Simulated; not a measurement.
# Si₂C (singlet): PBE, r2SCAN, PBE0, B3LYP, r2SCANh over a scan of the distance Si1–C2, cc-pVDZ, part 2 of 3

Gaussian basis; cc-pVDZ, all electrons in the functionals. Earlier steps stand in the parts before.

## Step 13: r2SCAN, 4.550 Å

in.yaml

```yaml
crystal:
  periodic: [false, false, false]
  atoms:
    - {symbol: Si, position_ang: [0.000000, 0.000000, -3.595200]}
    - {symbol: C, position_ang: [0.000000, 0.000000, 0.954800]}
    - {symbol: Si, position_ang: [0.000000, 0.000000, 2.640400]}
basis:
  gaussian: {orbitals: cc-pVDZ}
magnetization: {spin_polarized: true, initial_magnetization: 0}
hamiltonian: {xc: {name: r2SCAN}}
```

Command:

```
$ dft run in.yaml --threads 1 --pin off --events-out ev --progress --plain --max-ram 2816MiB --backend cpu
```

Standard output (excerpt; [...] marks lines left out):

```text
Functional definition: r2SCAN
  name "r2SCAN"
  cite "Furness, Kaplan, Ning, Perdew & Sun, J. Phys. Chem. Lett. 11, 8208 (2020) doi:10.1021/acs.jpclett.0c02405"
  cite "Furness, Kaplan, Ning, Perdew & Sun, J. Phys. Chem. Lett. 11, 9248 (2020) doi:10.1021/acs.jpclett.0c03077"
  parent r2scan
[...]
503 factors; integrals over basis functions are off by at most 9.5e-4 eV
[...]
mean field -16780.26610505 eV, -616.6634052878 hartree, gradient 5.6e-6 eV, S^2 1.988995; 27 other end points of the search recorded, 0 dependent functions left out
reference -16780.26611748 eV, -616.6634057444 hartree; 17, 17 occupied and 33, 33 virtual orbitals, 503 factors
Total energy: -16780.26611748 eV, -616.6634057444 hartree
```

Wall time 59 s (1 thread of AMD EPYC 7R13, shared host).

From the report: ⟨S²⟩ of the determinant 1.989 (pure singlet: 0.00). The determinant is far from a pure spin state, so its energy mixes those of several spin states (harmless only where they are near-degenerate, as at dissociation).

From 1.686 Å: +6.177 eV.

## Step 14: PBE0, 1.553 Å

in.yaml

```yaml
crystal:
  periodic: [false, false, false]
  atoms:
    - {symbol: Si, position_ang: [0.000000, 0.000000, -1.597200]}
    - {symbol: C, position_ang: [0.000000, 0.000000, -0.044200]}
    - {symbol: Si, position_ang: [0.000000, 0.000000, 1.641400]}
basis:
  gaussian: {orbitals: cc-pVDZ}
hamiltonian: {xc: {name: PBE0}}
output: {orbitals: {seedname: orbitals}}
```

Same command.

Standard output (excerpt; [...] marks lines left out):

```text
Functional definition: PBE0
  name "PBE0"
  cite "Adamo & Barone, J. Chem. Phys. 110, 6158 (1999) doi:10.1063/1.478522"
  cite "Perdew, Burke & Ernzerhof, Phys. Rev. Lett. 77, 3865 (1996) doi:10.1103/PhysRevLett.77.3865"
  parent pbe
[...]
503 factors; integrals over basis functions are off by at most 1.1e-3 eV
[...]
mean field -16780.15367090 eV, -616.6592734088 hartree, gradient 8.4e-6 eV, S^2 0.000000; 0 other end points of the search recorded, 0 dependent functions left out
reference -16780.15369091 eV, -616.6592741442 hartree; 17, 17 occupied and 33, 33 virtual orbitals, 503 factors
Total energy: -16780.15369091 eV, -616.6592741442 hartree
```

Wall time 0.73 s (1 thread of AMD EPYC 7R13, shared host).

## Step 15: PBE0, 1.686 Å

in.yaml

```yaml
crystal:
  periodic: [false, false, false]
  atoms:
    - {symbol: Si, position_ang: [0.000000, 0.000000, 1.685600]}
    - {symbol: C, position_ang: [0.000000, 0.000000, 0.000000]}
    - {symbol: Si, position_ang: [0.000000, 0.000000, -1.685600]}
basis:
  gaussian: {orbitals: cc-pVDZ}
hamiltonian: {xc: {name: PBE0}}
output: {forces: true, orbitals: {seedname: orbitals}}
```

Same command.

Standard output (excerpt; [...] marks lines left out):

```text
Functional definition: PBE0
  name "PBE0"
  cite "Adamo & Barone, J. Chem. Phys. 110, 6158 (1999) doi:10.1063/1.478522"
  cite "Perdew, Burke & Ernzerhof, Phys. Rev. Lett. 77, 3865 (1996) doi:10.1103/PhysRevLett.77.3865"
  parent pbe
[...]
503 factors; integrals over basis functions are off by at most 9.3e-4 eV
[...]
reference -16780.65644986 eV, -616.6777501949 hartree; 17, 17 occupied and 33, 33 virtual orbitals, 503 factors
Total energy: -16780.65644986 eV, -616.6777501949 hartree
Atom 0 at     0.000000     0.000000     1.685600 Å, force    -0.000000     0.000000     0.664699 eV/Å
Atom 1 at     0.000000     0.000000     0.000000 Å, force    -0.000000     0.000000     0.000000 eV/Å
Atom 2 at     0.000000     0.000000    -1.685600 Å, force     0.000000     0.000000    -0.664699 eV/Å
Dipole moment:    -0.000000     0.000000     0.000000 e Å
```

It took 0.91 s on 1 thread of AMD EPYC 7R13, shared host.

## Step 16: PBE0, 1.876 Å

in.yaml

```yaml
crystal:
  periodic: [false, false, false]
  atoms:
    - {symbol: Si, position_ang: [0.000000, 0.000000, 1.812533]}
    - {symbol: C, position_ang: [0.000000, 0.000000, -0.063467]}
    - {symbol: Si, position_ang: [0.000000, 0.000000, -1.749067]}
basis:
  gaussian: {orbitals: cc-pVDZ}
magnetization: {spin_polarized: true, initial_magnetization: 0}
hamiltonian: {xc: {name: PBE0}}
output: {orbitals: {seedname: orbitals}}
```

The command is unchanged.

Standard output (excerpt; [...] marks lines left out):

```text
Functional definition: PBE0
  name "PBE0"
  cite "Adamo & Barone, J. Chem. Phys. 110, 6158 (1999) doi:10.1063/1.478522"
  cite "Perdew, Burke & Ernzerhof, Phys. Rev. Lett. 77, 3865 (1996) doi:10.1103/PhysRevLett.77.3865"
  parent pbe
[...]
503 factors; integrals over basis functions are off by at most 9.4e-4 eV
[...]
mean field -16780.25696128 eV, -616.6630692602 hartree, gradient 3.3e-5 eV, S^2 0.000000; 2 other end points of the search recorded, 0 dependent functions left out
reference -16780.25698229 eV, -616.6630700325 hartree; 17, 17 occupied and 33, 33 virtual orbitals, 503 factors
Total energy: -16780.25698229 eV, -616.6630700325 hartree
```

It took 1.6 s on 1 thread of AMD EPYC 7R13, shared host.

From the report: ⟨S²⟩ of the determinant 0.000 (pure singlet: 0.00).

From 1.686 Å: +0.399 eV.

## Step 17: PBE0, 2.291 Å

in.yaml

```yaml
crystal:
  periodic: [false, false, false]
  atoms:
    - {symbol: Si, position_ang: [0.000000, 0.000000, 2.089200]}
    - {symbol: C, position_ang: [0.000000, 0.000000, -0.201800]}
    - {symbol: Si, position_ang: [0.000000, 0.000000, -1.887400]}
basis:
  gaussian: {orbitals: cc-pVDZ}
magnetization: {spin_polarized: true, initial_magnetization: 0}
hamiltonian: {xc: {name: PBE0}}
output: {forces: true, orbitals: {seedname: orbitals}}
```

Same command.

Standard output:

```text
Functional definition: PBE0
  name "PBE0"
  cite "Adamo & Barone, J. Chem. Phys. 110, 6158 (1999) doi:10.1063/1.478522"
  cite "Perdew, Burke & Ernzerhof, Phys. Rev. Lett. 77, 3865 (1996) doi:10.1103/PhysRevLett.77.3865"
  parent pbe
  parameter a = 0.25
  parameter kappa = 0.804
  parameter beta = 0.06672455060314922
  exchange = (1 - a)*pbe_x(kappa = kappa, mu = beta*pi^2/3) + a*exact_x
  correlation = pbe_c(beta = beta)
503 factors; integrals over basis functions are off by at most 9.8e-4 eV
mean field evaluation 1: about -16762.8591 eV, gradient 4.8e1 eV
mean field evaluation 2: about -16658.4248 eV, gradient 9.0e1 eV
mean field evaluation 4: about -16762.0410 eV, gradient 4.4e1 eV
mean field evaluation 8: about -16777.9098 eV, gradient 3.2e-1 eV
mean field evaluation 16: about -16777.9471 eV, gradient 2.5e-4 eV
mean field evaluation 32: about -16777.9785 eV, gradient 5.2e-5 eV
mean field -16777.97848746 eV, -616.5793368920 hartree, gradient 9.5e-8 eV, S^2 0.325350; 4 other end points of the search recorded, 0 dependent functions left out
the calculation of the forces begins
reference -16777.97851105 eV, -616.5793377589 hartree; 17, 17 occupied and 33, 33 virtual orbitals, 503 factors
Total energy: -16777.97851105 eV, -616.5793377589 hartree
Atom 0 at     0.000000     0.000000     2.089200 Å, force    -0.000000    -0.000000    -5.510536 eV/Å
Atom 1 at     0.000000     0.000000    -0.201800 Å, force     0.000000     0.000000     6.579611 eV/Å
Atom 2 at     0.000000     0.000000    -1.887400 Å, force    -0.000000    -0.000000    -1.069075 eV/Å
Dipole moment:    -0.000000     0.000000     0.462300 e Å
```

Run time: 5.5 s. Hardware: 1 thread of AMD EPYC 7R13, shared host.

From the report: ⟨S²⟩ of the determinant 0.325 (pure singlet: 0.00).

From 1.686 Å: +2.678 eV.

## Step 18: PBE0, 3.145 Å

in.yaml

```yaml
crystal:
  periodic: [false, false, false]
  atoms:
    - {symbol: Si, position_ang: [0.000000, 0.000000, 2.658533]}
    - {symbol: C, position_ang: [0.000000, 0.000000, -0.486467]}
    - {symbol: Si, position_ang: [0.000000, 0.000000, -2.172067]}
basis:
  gaussian: {orbitals: cc-pVDZ}
magnetization: {spin_polarized: true, initial_magnetization: 0}
hamiltonian: {xc: {name: PBE0}}
output: {forces: true, orbitals: {seedname: orbitals}}
```

The command is unchanged.

Standard output:

```text
Functional definition: PBE0
  name "PBE0"
  cite "Adamo & Barone, J. Chem. Phys. 110, 6158 (1999) doi:10.1063/1.478522"
  cite "Perdew, Burke & Ernzerhof, Phys. Rev. Lett. 77, 3865 (1996) doi:10.1103/PhysRevLett.77.3865"
  parent pbe
  parameter a = 0.25
  parameter kappa = 0.804
  parameter beta = 0.06672455060314922
  exchange = (1 - a)*pbe_x(kappa = kappa, mu = beta*pi^2/3) + a*exact_x
  correlation = pbe_c(beta = beta)
503 factors; integrals over basis functions are off by at most 9.5e-4 eV
mean field evaluation 1: about -16749.7525 eV, gradient 5.2e1 eV
mean field evaluation 2: about -16482.0425 eV, gradient 1.1e2 eV
mean field evaluation 4: about -16658.1579 eV, gradient 7.0e1 eV
mean field evaluation 8: about -16752.2613 eV, gradient 5.0e1 eV
mean field evaluation 16: about -16774.0330 eV, gradient 1.1e-2 eV
mean field evaluation 32: about -16775.1563 eV, gradient 4.4e-3 eV
mean field evaluation 64: about -16677.8752 eV, gradient 7.1e1 eV
mean field evaluation 96: about -16775.1563 eV, gradient 1.0e-2 eV
mean field evaluation 128: about -16775.0899 eV, gradient 1.5e-1 eV
mean field evaluation 160: about -16775.1563 eV, gradient 1.5e-3 eV
mean field evaluation 192: about -16774.2424 eV, gradient 4.8e0 eV
mean field -16775.15632625 eV, -616.4756243802 hartree, gradient 5.8e-6 eV, S^2 1.403725; 16 other end points of the search recorded, 0 dependent functions left out
the calculation of the forces begins
reference -16775.15635180 eV, -616.4756253192 hartree; 17, 17 occupied and 33, 33 virtual orbitals, 503 factors
Total energy: -16775.15635180 eV, -616.4756253192 hartree
Atom 0 at     0.000000     0.000000     2.658533 Å, force     0.000000     0.000000    -1.589031 eV/Å
Atom 1 at     0.000000     0.000000    -0.486467 Å, force    -0.000000    -0.000000     3.036753 eV/Å
Atom 2 at     0.000000     0.000000    -2.172067 Å, force     0.000000     0.000000    -1.447721 eV/Å
Dipole moment:    -0.000000     0.000000     0.483495 e Å
```

Wall time 13 s (1 thread of AMD EPYC 7R13, shared host).

From the report: ⟨S²⟩ of the determinant 1.404 (pure singlet: 0.00). The determinant is far from a pure spin state, so its energy mixes those of several spin states (harmless only where they are near-degenerate, as at dissociation).

From 1.686 Å: +5.500 eV.

## Step 19: PBE0, 4.550 Å

in.yaml

```yaml
crystal:
  periodic: [false, false, false]
  atoms:
    - {symbol: Si, position_ang: [0.000000, 0.000000, -3.595200]}
    - {symbol: C, position_ang: [0.000000, 0.000000, 0.954800]}
    - {symbol: Si, position_ang: [0.000000, 0.000000, 2.640400]}
basis:
  gaussian: {orbitals: cc-pVDZ}
magnetization: {spin_polarized: true, initial_magnetization: 0}
hamiltonian: {xc: {name: PBE0}}
output: {orbitals: {seedname: orbitals}}
```

Launched as before.

Standard output (excerpt; [...] marks lines left out):

```text
Functional definition: PBE0
  name "PBE0"
  cite "Adamo & Barone, J. Chem. Phys. 110, 6158 (1999) doi:10.1063/1.478522"
  cite "Perdew, Burke & Ernzerhof, Phys. Rev. Lett. 77, 3865 (1996) doi:10.1103/PhysRevLett.77.3865"
  parent pbe
[...]
503 factors; integrals over basis functions are off by at most 9.5e-4 eV
[...]
mean field -16774.41991367 eV, -616.4485617173 hartree, gradient 2.3e-6 eV, S^2 2.009815; 20 other end points of the search recorded, 0 dependent functions left out
reference -16774.41994195 eV, -616.4485627564 hartree; 17, 17 occupied and 33, 33 virtual orbitals, 503 factors
Total energy: -16774.41994195 eV, -616.4485627564 hartree
```

Run time: 28 s. Hardware: 1 thread of AMD EPYC 7R13, shared host.

From the report: ⟨S²⟩ of the determinant 2.010 (pure singlet: 0.00). The determinant is far from a pure spin state, so its energy mixes those of several spin states (harmless only where they are near-degenerate, as at dissociation).

From 1.686 Å: +6.237 eV.

## Step 20: B3LYP, 1.553 Å

in.yaml

```yaml
crystal:
  periodic: [false, false, false]
  atoms:
    - {symbol: Si, position_ang: [0.000000, 0.000000, -1.597200]}
    - {symbol: C, position_ang: [0.000000, 0.000000, -0.044200]}
    - {symbol: Si, position_ang: [0.000000, 0.000000, 1.641400]}
basis:
  gaussian: {orbitals: cc-pVDZ}
hamiltonian: {xc: {name: B3LYP}}
```

Same command.

Standard output (excerpt; [...] marks lines left out):

```text
Functional definition: B3LYP
  name "B3LYP"
  cite "Stephens, Devlin, Chabalowski & Frisch, J. Phys. Chem. 98, 11623 (1994) doi:10.1021/j100096a001"
  cite "Becke, Phys. Rev. A 38, 3098 (1988) doi:10.1103/PhysRevA.38.3098"
  cite "Lee, Yang & Parr, Phys. Rev. B 37, 785 (1988) doi:10.1103/PhysRevB.37.785"
  cite "Vosko, Wilk & Nusair, Can. J. Phys. 58, 1200 (1980) doi:10.1139/p80-159"
[...]
503 factors; integrals over basis functions are off by at most 1.1e-3 eV
[...]
mean field -16789.22920223 eV, -616.9927930336 hartree, gradient 5.6e-6 eV, S^2 0.000000; 0 other end points of the search recorded, 0 dependent functions left out
reference -16789.22939237 eV, -616.9928000211 hartree; 17, 17 occupied and 33, 33 virtual orbitals, 503 factors
Total energy: -16789.22939237 eV, -616.9928000211 hartree
```

Run time: 0.76 s. Hardware: 1 thread of AMD EPYC 7R13, shared host.

## Step 21: B3LYP, 1.686 Å

in.yaml

```yaml
crystal:
  periodic: [false, false, false]
  atoms:
    - {symbol: Si, position_ang: [0.000000, 0.000000, 1.685600]}
    - {symbol: C, position_ang: [0.000000, 0.000000, 0.000000]}
    - {symbol: Si, position_ang: [0.000000, 0.000000, -1.685600]}
basis:
  gaussian: {orbitals: cc-pVDZ}
hamiltonian: {xc: {name: B3LYP}}
```

The command is unchanged.

Standard output (excerpt; [...] marks lines left out):

```text
Functional definition: B3LYP
  name "B3LYP"
  cite "Stephens, Devlin, Chabalowski & Frisch, J. Phys. Chem. 98, 11623 (1994) doi:10.1021/j100096a001"
  cite "Becke, Phys. Rev. A 38, 3098 (1988) doi:10.1103/PhysRevA.38.3098"
  cite "Lee, Yang & Parr, Phys. Rev. B 37, 785 (1988) doi:10.1103/PhysRevB.37.785"
  cite "Vosko, Wilk & Nusair, Can. J. Phys. 58, 1200 (1980) doi:10.1139/p80-159"
[...]
503 factors; integrals over basis functions are off by at most 9.3e-4 eV
[...]
mean field -16789.74053774 eV, -617.0115842669 hartree, gradient 6.0e-6 eV, S^2 0.000000; 0 other end points of the search recorded, 0 dependent functions left out
reference -16789.74073168 eV, -617.0115913943 hartree; 17, 17 occupied and 33, 33 virtual orbitals, 503 factors
Total energy: -16789.74073168 eV, -617.0115913943 hartree
```

Wall time 0.73 s (1 thread of AMD EPYC 7R13, shared host).

## Step 22: B3LYP, 1.876 Å

in.yaml

```yaml
crystal:
  periodic: [false, false, false]
  atoms:
    - {symbol: Si, position_ang: [0.000000, 0.000000, 1.812533]}
    - {symbol: C, position_ang: [0.000000, 0.000000, -0.063467]}
    - {symbol: Si, position_ang: [0.000000, 0.000000, -1.749067]}
basis:
  gaussian: {orbitals: cc-pVDZ}
magnetization: {spin_polarized: true, initial_magnetization: 0}
hamiltonian: {xc: {name: B3LYP}}
```

The command is unchanged.

Standard output (excerpt; [...] marks lines left out):

```text
Functional definition: B3LYP
  name "B3LYP"
  cite "Stephens, Devlin, Chabalowski & Frisch, J. Phys. Chem. 98, 11623 (1994) doi:10.1021/j100096a001"
  cite "Becke, Phys. Rev. A 38, 3098 (1988) doi:10.1103/PhysRevA.38.3098"
  cite "Lee, Yang & Parr, Phys. Rev. B 37, 785 (1988) doi:10.1103/PhysRevB.37.785"
  cite "Vosko, Wilk & Nusair, Can. J. Phys. 58, 1200 (1980) doi:10.1139/p80-159"
[...]
503 factors; integrals over basis functions are off by at most 9.4e-4 eV
[...]
mean field -16789.37061404 eV, -616.9979898218 hartree, gradient 4.5e-5 eV, S^2 0.000000; 2 other end points of the search recorded, 0 dependent functions left out
reference -16789.37081398 eV, -616.9979971696 hartree; 17, 17 occupied and 33, 33 virtual orbitals, 503 factors
Total energy: -16789.37081398 eV, -616.9979971696 hartree
```

It took 1.4 s on 1 thread of AMD EPYC 7R13, shared host.

From the report: ⟨S²⟩ of the determinant 0.000 (pure singlet: 0.00).

From 1.686 Å: +0.370 eV.

## Step 23: B3LYP, 2.291 Å

in.yaml

```yaml
crystal:
  periodic: [false, false, false]
  atoms:
    - {symbol: Si, position_ang: [0.000000, 0.000000, 2.089200]}
    - {symbol: C, position_ang: [0.000000, 0.000000, -0.201800]}
    - {symbol: Si, position_ang: [0.000000, 0.000000, -1.887400]}
basis:
  gaussian: {orbitals: cc-pVDZ}
magnetization: {spin_polarized: true, initial_magnetization: 0}
hamiltonian: {xc: {name: B3LYP}}
```

Launched as before.

Standard output (excerpt; [...] marks lines left out):

```text
Functional definition: B3LYP
  name "B3LYP"
  cite "Stephens, Devlin, Chabalowski & Frisch, J. Phys. Chem. 98, 11623 (1994) doi:10.1021/j100096a001"
  cite "Becke, Phys. Rev. A 38, 3098 (1988) doi:10.1103/PhysRevA.38.3098"
  cite "Lee, Yang & Parr, Phys. Rev. B 37, 785 (1988) doi:10.1103/PhysRevB.37.785"
  cite "Vosko, Wilk & Nusair, Can. J. Phys. 58, 1200 (1980) doi:10.1139/p80-159"
[...]
503 factors; integrals over basis functions are off by at most 9.8e-4 eV
[...]
mean field -16787.17265904 eV, -616.9172164653 hartree, gradient 7.7e-6 eV, S^2 0.133918; 4 other end points of the search recorded, 0 dependent functions left out
reference -16787.17287252 eV, -616.9172243107 hartree; 17, 17 occupied and 33, 33 virtual orbitals, 503 factors
Total energy: -16787.17287252 eV, -616.9172243107 hartree
```

It took 3.9 s on 1 thread of AMD EPYC 7R13, shared host.

From the report: ⟨S²⟩ of the determinant 0.134 (pure singlet: 0.00).

From 1.686 Å: +2.568 eV.

## Step 24: B3LYP, 3.145 Å

in.yaml

```yaml
crystal:
  periodic: [false, false, false]
  atoms:
    - {symbol: Si, position_ang: [0.000000, 0.000000, 2.658533]}
    - {symbol: C, position_ang: [0.000000, 0.000000, -0.486467]}
    - {symbol: Si, position_ang: [0.000000, 0.000000, -2.172067]}
basis:
  gaussian: {orbitals: cc-pVDZ}
magnetization: {spin_polarized: true, initial_magnetization: 0}
hamiltonian: {xc: {name: B3LYP}}
```

Same command.

Standard output (excerpt; [...] marks lines left out):

```text
Functional definition: B3LYP
  name "B3LYP"
  cite "Stephens, Devlin, Chabalowski & Frisch, J. Phys. Chem. 98, 11623 (1994) doi:10.1021/j100096a001"
  cite "Becke, Phys. Rev. A 38, 3098 (1988) doi:10.1103/PhysRevA.38.3098"
  cite "Lee, Yang & Parr, Phys. Rev. B 37, 785 (1988) doi:10.1103/PhysRevB.37.785"
  cite "Vosko, Wilk & Nusair, Can. J. Phys. 58, 1200 (1980) doi:10.1139/p80-159"
[...]
503 factors; integrals over basis functions are off by at most 9.5e-4 eV
[...]
mean field -16784.30594705 eV, -616.8118667430 hartree, gradient 3.1e-6 eV, S^2 1.285706; 21 other end points of the search recorded, 0 dependent functions left out
reference -16784.30617154 eV, -616.8118749929 hartree; 17, 17 occupied and 33, 33 virtual orbitals, 503 factors
Total energy: -16784.30617154 eV, -616.8118749929 hartree
```

Wall time 16 s (1 thread of AMD EPYC 7R13, shared host).

From the report: ⟨S²⟩ of the determinant 1.286 (pure singlet: 0.00). The determinant is far from a pure spin state, so its energy mixes those of several spin states (harmless only where they are near-degenerate, as at dissociation).

From 1.686 Å: +5.435 eV.

(Part 2 of 3 ends here.)
